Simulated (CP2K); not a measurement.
# B3LYP/6-31G(d) (spherical functions) run of C2H2Cl2 (cis-1,2-Dichloroethene)

Aim: the vertical ionisation energy of C2H2Cl2 (cis-1,2-Dichloroethene) at B3LYP/6-31G* (spherical functions), from 2 runs. 

Program for the calculation: CP2K 2026.2.

1 further run of the same task is left out (set aside as unsound or not needed).

**The experiment to reproduce.**

NIST CCCBDB quotes, for the gas: dipole moment 1.9 D.

The runs below are set against these values where they give the same quantity.

### Step 1. The structure to begin with

The species is C2H2Cl2 (6 atoms), meant as a singlet with charge 0. As SMILES, `Cl/C=C\Cl`. Geometry: relaxed at PBE0-D4/def2-TZVP.

Bond lengths: Cl1–C2 1.705 Å, C2–C3 1.324 Å, C3–Cl4 1.705 Å, C2–H5 1.082 Å, C3–H6 1.082 Å. Angles: Cl1–C2–C3 124.9°, C2–C3–Cl4 124.9°, Cl1–C2–H5 114.8°, C3–C2–H5 120.4°, C2–C3–H6 120.4°, Cl4–C3–H6 114.8°.

### Step 2. The energy at B3LYP/6-31G(d) (spherical functions)

The input, calc.inp:

```
&GLOBAL
  PROJECT_NAME calc
  RUN_TYPE ENERGY
  PRINT_LEVEL MEDIUM
&END
&FORCE_EVAL
  METHOD QS
  &DFT
    BASIS_SET_FILE_NAME ./6_31gs.basis
    POTENTIAL_FILE_NAME POTENTIAL
    &QS
      METHOD GAPW
      EPS_DEFAULT 1.0E-10
    &END
    # real-space grids
    &MGRID
      CUTOFF 280
      REL_CUTOFF 50
      NGRIDS 4
    &END
    # no periodic images
    &POISSON
      PERIODIC NONE
      POISSON_SOLVER MULTIPOLE
    &END
    &SCF
      SCF_GUESS ATOMIC
      EPS_SCF 1.0E-07
      MAX_SCF 150
      ADDED_MOS 10
      &DIAGONALIZATION
        ALGORITHM STANDARD
      &END
      &MIXING
        METHOD DIRECT_P_MIXING
        ALPHA 0.4
      &END
    &END
    # exchange and correlation
    &XC
      &XC_FUNCTIONAL
        &HYB_GGA_XC_B3LYP
        &END
      &END
      &HF
        FRACTION 0.2
        &SCREENING
          EPS_SCHWARZ 1.0E-10
        &END
        &MEMORY
          MAX_MEMORY 1050
        &END
      &END
    &END
    # extra output
    &PRINT
      &MOMENTS
        PERIODIC F
        REFERENCE COM
        MAX_MOMENT 1
      &END
      &MO ON
        ENERGIES T
        OCCUPATION_NUMBERS T
        NDIGITS 6
        &EACH
          QS_SCF 0
        &END
        ADD_LAST NUMERIC
      &END
      &LOWDIN ON
      &END
      &HIRSHFELD OFF
      &END
      &MO_MOLDEN ON
        NDIGITS 8
      &END
    &END
  &END
  # structure
  &SUBSYS
    &CELL
      ABC 10.6 10.4 7.8
      PERIODIC NONE
    &END
    &COORD
      Cl     0.715370    -1.874620    -0.448160
      C      0.641760    -0.223420    -0.028920
      C     -0.475600     0.475660     0.100770
      Cl    -2.046720    -0.146510    -0.127570
      H      1.602850     0.246110     0.133560
      H     -0.437660     1.522780     0.370320
    &END
    &TOPOLOGY
      &CENTER_COORDINATES
      &END
    &END
    &KIND Cl
      BASIS_SET 6-31Gs
      POTENTIAL ALL
      LEBEDEV_GRID 194
      RADIAL_GRID 100
    &END
    &KIND C
      BASIS_SET 6-31Gs
      POTENTIAL ALL
      LEBEDEV_GRID 194
      RADIAL_GRID 100
    &END
    &KIND H
      BASIS_SET 6-31Gs
      POTENTIAL ALL
      LEBEDEV_GRID 194
      RADIAL_GRID 100
    &END
  &END
&END
```

The run is started by

```sh
OMP_NUM_THREADS=1 cp2k.psmp calc.inp > calc.out
```

Standard output:

```text
CP2K| version string:                                       CP2K version 2026.2
[...]
 GLOBAL| Method name                                                        CP2K
[...]
 GLOBAL| Run type                                                         ENERGY
[...]
 DFT| Spin restricted Kohn-Sham (RKS) calculation                            RKS
 DFT| Multiplicity                                                             1
[...]
 DFT| Charge                                                                   0
[...]
 FUNCTIONAL| HYB_GGA_XC_B3LYP:
[...]
 QS| Method:                                                                GAPW
[...]
 QS| Density cutoff [a.u.]:                                                140.0
[...]
 QS| Relative density cutoff [a.u.]:                                        25.0
[...]
                             - Atoms:                                          6
[...]
                             - Spherical basis functions:                     68
[...]
 Number of electrons:                                                         48
[...]
     1 P_Mix/Diag. 0.40E+00    3.0     0.43529007      -998.4746655207 -9.98E+02
[...]
    14 DIIS/Diag.  0.84E-07    1.0     0.00000008      -997.7689472722 -1.36E-12
  *** SCF run converged in    14 steps ***
[...]
  Overlap energy of the core charge distribution:               0.00000792256334
  Self energy of the core charge distribution:               -458.73129394925974
  Core Hamiltonian energy:                                   -544.77972477269225
  Hartree energy:                                             117.18355677349210
  Exchange-correlation energy:                                 -9.46820605021286
  Hartree-Fock Exchange energy:                               -13.23676205042305
[...]
                     Mulliken Population Analysis
 #  Atom  Element  Kind  Atomic population                           Net charge
       1     Cl       1         16.978373                              0.021627
       2     C        2          6.222227                             -0.222227
       3     C        2          6.222111                             -0.222111
       4     Cl       1         16.977971                              0.022029
       5     H        3          0.799798                              0.200202
       6     H        3          0.799519                              0.200481
 # Total charge                             48.000000                 -0.000000
[...]
  Dipole moment [Debye]
    X=  0.1062826E+01 Y=  0.1618741E+01 Z=  0.4666625E+00  Total=      1.9919073
 ENERGY| Total FORCE_EVAL ( QS ) energy [hartree]           -997.768947272168361
[...]
```

It took 16 s on 1 thread of Arm Neoverse V2, shared host; peak memory 0.51 GiB.

### Step 3. The doublet cation, same level

The input, calc.inp:

```
&FORCE_EVAL
 METHOD QS
 &DFT
  BASIS_SET_FILE_NAME ./6_31gs.basis
  POTENTIAL_FILE_NAME POTENTIAL
  CHARGE 1
  MULTIPLICITY 2
  UKS T
  &QS
   METHOD GAPW
   EPS_DEFAULT 1.0E-10
  &END
  &MGRID
   CUTOFF 280
   REL_CUTOFF 50
   NGRIDS 4
  &END
  &POISSON
   PERIODIC NONE
   POISSON_SOLVER MULTIPOLE
  &END
  &SCF
   SCF_GUESS ATOMIC
   EPS_SCF 1.0E-07
   MAX_SCF 150
   ADDED_MOS 5
   &DIAGONALIZATION
    ALGORITHM STANDARD
   &END
   &MIXING
    METHOD DIRECT_P_MIXING
    ALPHA 0.4
   &END
  &END
  &XC
   &XC_FUNCTIONAL
    &HYB_GGA_XC_B3LYP
    &END
   &END
   &HF
    FRACTION 0.2
    &SCREENING
     EPS_SCHWARZ 1.0E-10
    &END
    &MEMORY
     MAX_MEMORY 1050
    &END
   &END
  &END
  &PRINT
   &MOMENTS
    PERIODIC F
    REFERENCE COM
    MAX_MOMENT 1
   &END
   &MO ON
    ENERGIES T
    OCCUPATION_NUMBERS T
    NDIGITS 6
    &EACH
     QS_SCF 0
    &END
    ADD_LAST NUMERIC
   &END
   &LOWDIN ON
   &END
   &HIRSHFELD OFF
   &END
   &MO_MOLDEN ON
    NDIGITS 8
   &END
  &END
 &END
 &SUBSYS
  &CELL
   ABC 10.6 10.4 7.8
   PERIODIC NONE
  &END
  &COORD
   Cl     6.237305     3.501300     3.490760
   C      6.163695     5.152500     3.910000
   C      5.046335     5.851580     4.039690
   Cl     3.475215     5.229410     3.811350
   H      7.124785     5.622030     4.072480
   H      5.084275     6.898700     4.309240
  &END
  &KIND Cl
   BASIS_SET 6-31Gs
   POTENTIAL ALL
   LEBEDEV_GRID 194
   RADIAL_GRID 100
  &END
  &KIND C
   BASIS_SET 6-31Gs
   POTENTIAL ALL
   LEBEDEV_GRID 194
   RADIAL_GRID 100
  &END
  &KIND H
   BASIS_SET 6-31Gs
   POTENTIAL ALL
   LEBEDEV_GRID 194
   RADIAL_GRID 100
  &END
 &END
&END

&GLOBAL
 PROJECT calc
 RUN_TYPE ENERGY
 PRINT_LEVEL MEDIUM
&END
```

The run is started by

```sh
OMP_NUM_THREADS=1 cp2k.psmp -i calc.inp > calc.out 2>&1
```

Standard output:

```text
CP2K| version string:                                       CP2K version 2026.2
[...]
 GLOBAL| Method name                                                        CP2K
[...]
 GLOBAL| Run type                                                         ENERGY
[...]
 DFT| Spin unrestricted (spin-polarized) Kohn-Sham calculation               UKS
 DFT| Multiplicity                                                             2
[...]
 DFT| Charge                                                                   1
[...]
 FUNCTIONAL| HYB_GGA_XC_B3LYP:
[...]
 QS| Method:                                                                GAPW
[...]
 QS| Density cutoff [a.u.]:                                                140.0
[...]
 QS| Relative density cutoff [a.u.]:                                        25.0
[...]
                             - Atoms:                                          6
[...]
                             - Spherical basis functions:                     68
[...]
 Number of electrons:                                                         24
[...]
     1 P_Mix/Diag. 0.40E+00    3.8     0.26330361      -985.9766144664 -9.86E+02
[...]
    17 DIIS/Diag.  0.11E-06    1.7     0.00000005      -997.4217977381  4.55E-13
  *** SCF run converged in    17 steps ***
[...]
  Overlap energy of the core charge distribution:               0.00000792256334
  Self energy of the core charge distribution:               -458.73129394925974
  Core Hamiltonian energy:                                   -545.14565534748817
  Hartree energy:                                             117.56327017037363
  Exchange-correlation energy:                                 -9.18282581061666
  Hartree-Fock Exchange energy:                               -13.16762652576760
[...]
  Ideal and single determinant S**2 :                    0.750000       0.751969
[...]
                     Mulliken Population Analysis
 #  Atom  Element  Kind  Atomic population (alpha,beta) Net charge  Spin moment
       1     Cl       1         8.450549     8.201643     0.347808     0.248906
       2     C        2         3.213536     2.948831    -0.162367     0.264705
       3     C        2         3.213178     2.949512    -0.162690     0.263666
       4     Cl       1         8.450456     8.200664     0.348881     0.249792
       5     H        3         0.336171     0.349727     0.314103    -0.013556
       6     H        3         0.336111     0.349623     0.314266    -0.013512
 # Total charge and spin       24.000000    23.000000     1.000000     1.000000
[...]
  Dipole moment [Debye]
    X=  0.1663318E+01 Y=  0.2539238E+01 Z=  0.7291626E+00  Total=      3.1218644
 ENERGY| Total FORCE_EVAL ( QS ) energy [hartree]           -997.421797738147234
[...]
```

Run time: 32 s. Hardware: 1 thread of Arm Neoverse V2, shared host; peak memory 0.62 GiB.

### Step 4. Outcome

Level: B3LYP/6-31G* (spherical functions).

```
                                          quantity          value
                     singlet C2H2Cl2: total energy  -997.76895 Eh
                    singlet C2H2Cl2: dipole moment         1.99 D
                      singlet C2H2Cl2: HOMO energy       -6.94 eV
                      singlet C2H2Cl2: LUMO energy       -0.26 eV
                    singlet C2H2Cl2: HOMO–LUMO gap        6.68 eV
                      doublet cation: total energy  -997.42180 Eh
doublet cation: HOMO energy (highest over α and β)      -14.30 eV
 doublet cation: LUMO energy (lowest over α and β)      -11.95 eV
                              doublet cation: ⟨S²⟩          0.752
vertical ionisation energy (to the doublet cation)       9.446 eV
```

**Reading.** Removing an electron at fixed nuclei costs 9.45 eV (218 kcal/mol). −ε(HOMO) before ionisation, 6.94 eV, is 2.50 eV below this ionisation energy. At B3LYP/6-31G*: The measured dipole moment is 1.90 D (NIST CCCBDB); the computed value is 0.09 D (5 %) too high.
